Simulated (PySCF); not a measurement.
For zinc-blende InAs, Hartree–Fock (GTH pseudopotentials, Gaussian basis; PySCF) gives:

| Property | Result |
|---|---|
| lattice parameter a | 6.166 Å |
| bulk modulus B0 | 65.2 GPa |
| cohesive energy | 1.56 eV/atom |

Q: What does MP2 in PySCF (GTH pseudopotentials, Gaussian basis, In 4d shell left out of the correlation) give for the same quantities?

A: 
- lattice constant a: 6.154 Å (drops by 0.2 %, which is within the numerical uncertainty of about 0.02 Å on each value, so no clear change)
- bulk modulus: 59.8 GPa (drops by 8.3 %)
- cohesive energy: 3.29 eV/atom (rises by 1.73 eV/atom)

For comparison: lattice constant a 6.047 Å (measured, static lattice: zero-point anharmonic expansion removed; as tabulated in Mejia-Rodriguez and Trickey (2018), arXiv:1807.09216); bulk modulus 58.6 GPa (measured, 0 K value with the zero-point phonon effect removed; as tabulated in Mejia-Rodriguez and Trickey (2018), arXiv:1807.09216).

Changes are worked out from the printed values.

Unless a cell is named, each level is at its own relaxed cell (Hartree–Fock 29.31, MP2 29.14 Å³/atom).

Levels without +SOC leave out spin–orbit coupling, which shifts energies and cells of such heavy elements.
